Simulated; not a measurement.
SnS₂ (CdI2 type, P-3m1), r²SCAN in a plane-wave PAW code, all energies at zero smearing, with the estimated change up to a 700 eV cutoff added, with one set of potentials and settings (totals compare only within such a set). Cell of 3 atoms (1 Sn, 2 S): -7851.750 eV.

```
element             reference phase  E (eV/atom)
-------  --------------------------  -----------
Sn       Fd-3m, 2 atoms in the cell   -6038.6401
S        P2/c, 32 atoms in the cell    -905.8156
```

Formation energy per atom, worked out: (-7851.750 − 1×(-6038.6401) − 2×(-905.8156))/3 = -0.493 eV/atom (-48 kJ per mol of atoms), at 0 K, without zero-point energy or fitted corrections.

Measured, for comparison: ΔH_f (eV/atom) -0.53 [room temperature; 298 K; as given in Yubo Zhang, Daniil A. Kitchaev, Julia Yang et al., npj Computational Materials (2018), doi:10.1038/s41524-018-0065-z] against -0.49. The calculation is for a static lattice.

The r²SCAN relaxation kept the symmetry of its start. A crystal of weakly bound layers computed without a dispersion correction: the cell and the soft elastic constants depend strongly on that. The references are the lowest solids computed at this level, not always the standard phases. Spin–orbit coupling is left out wherever it is not named.

Potentials: the later of the program's two PAW sets.
